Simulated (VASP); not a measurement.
**Bulk modulus of bcc metals: measurement against r2SCAN**

Computed values from VASP (plane waves, PAW); cells keep the symmetry of their structure type. Static lattice, from a third-order Birch-Murnaghan fit over five volumes at each level.

Here x stands for r2SCAN B0 and y for measured B0.

| solid | r2SCAN B0 (GPa) | measured B0 (GPa) | cut-off (eV) | basis of the measured value |
|---|---|---|---|---|
| Cs | 1.8 | 2.1 | 520 | 0 K, zero-point corrected |
| K | 3.4 | 3.8 | 520 | 0 K, zero-point corrected |
| Ba | 8.2 | 9.3 | 520 | 0 K, zero-point corrected |
| Nb | 173.6 | 173.2 | 520 | 0 K, zero-point corrected |
| Ta | 199.4 | 198.0 | 520 | 0 K, zero-point corrected |
| Mo | 274.4 | 264.7 | 520 | 0 K, zero-point corrected |
| W | 311.5 | ? | 520 | 0 K, zero-point corrected |

**Question.** Using a straight line, estimate the missing y at x = 311.5 from the other rows, showing the fit.

**Answer.** With u = x - 110, the rows have u = -108.20, -106.60, -101.80, 63.60, 89.40, 164.40. Means: u 0.13333, y 108.52. About the means, the sum of products is 70568 and the sum of squares of u is 72499; the slope is their ratio. Least squares gives y = 108.39 + 0.97336·u. Residuals (row less fit): -0.97, -0.83, 0.00, 2.90, 2.59, -3.71; standard error 2.76 (degrees of freedom: 4). The slope is 0.973 with a standard error of 0.010. Before the fit, r2SCAN less measured has mean 1.62, mean absolute 2.22 and median absolute 0.75 GPa over these 6 rows. At the withheld row, u = 201.50, so y = 108.39 + 0.97336 × 201.50 = 304.52 GPa. The measured value is 312.3 GPa, 7.78 GPa above the prediction (2.5 % of the range of y in the table). The row lies outside the fitted rows, so this is an extrapolation. From the scatter of the fitted rows alone, a prediction at this place has a standard error of 3.63 GPa, so the miss is 2.1 times that.

Plain r2SCAN misses this row by -0.8 GPa. The rows are a random draw of 7 from the 7 solids that have both values on this basis (zero-point corrected by the source), of 8 computed in this series. Not drawn: V to Ni and open 4f shells, rows kept for tests, unfit runs, cells that left their space group, values derived or compiled from fits, values whose temperature is given only as extrapolated, encyclopaedia, home-page and unnamed sources, sources from 2025 on. Measured values as quoted by these papers, many of them computational: Cs H. Levämäki et al., Physical Review B (2014), arXiv:1402.3671; K H. Levämäki et al., Physical Review B (2014), arXiv:1402.3671; Ba H. Levämäki et al., Physical Review B (2014), arXiv:1402.3671; Nb Daniel Mejia-Rodriguez et al., Physical Review B (2018), arXiv:1807.09216; Ta H. Levämäki et al., Physical Review B (2014), arXiv:1402.3671; Mo Vázquez-Parga, Fernández-Martínez, Viñes, J. Chem. Theory Comput. (2023), doi:10.1021/acs.jctc.3c00612, Supporting …; W Vázquez-Parga, Fernández-Martínez, Viñes, J. Chem. Theory Comput. (2023), doi:10.1021/acs.jctc.3c00612, Supporting ….
